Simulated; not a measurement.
Task: CoSi$_{2}$ (fluorite or antifluorite type, Fm-3m) is relaxed with DFT-PBEsol with PAW potentials. What lattice parameters of the conventional cell result?

Result: a = 5.313 Å.

Task: Is it a metal or does it have a gap at this level?

Result: No gap at this level.

Measured, for comparison: a (Å) 5.365 [room temperature; as given in Ganesh Hegde, R. Chris Bowen, Applied Physics Letters (2014), arXiv:1405.1317] against 5.313. The calculation is for a static lattice.

The cell was relaxed with PBEsol under the symmetry of its start. The run is not spin-polarised.

Potentials: the earlier of the program's two PAW sets. The files were generated under PBE; for other functionals the program regenerates the frozen cores, and for LDA and PBEsol the local potential too.
